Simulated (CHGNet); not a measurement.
## Rock-salt YN

Computed with the machine-learned potential CHGNet-r²SCAN (trained on r²SCAN data).

Cell (relaxed at this level):

```
CELL_PARAMETERS angstrom
      0.00000     2.44835     2.44835
      2.44835     0.00000     2.44835
      2.44835     2.44835     0.00000
ATOMIC_POSITIONS crystal
  Y  0.00000 0.00000 0.00000
  N  0.50000 0.50000 0.50000
```

For rock-salt YN, the lattice parameter a comes out as 4.897 Å and the equilibrium volume per atom is 14.68 Å³/atom.

Measured, for comparison: lattice constant a 4.877 Å, equilibrium volume per atom 14.5 Å³/atom (temperature not stated, no zero-point or thermal correction; as tabulated in Soto et al. (2007), arXiv:cond-mat/0703568). Computed (rounded) less measured: lattice constant a +0.4 %, equilibrium volume per atom +1.2 %.

A machine-learned potential is trained on density-functional data: it inherits that level's misses and adds fitting errors of its own.
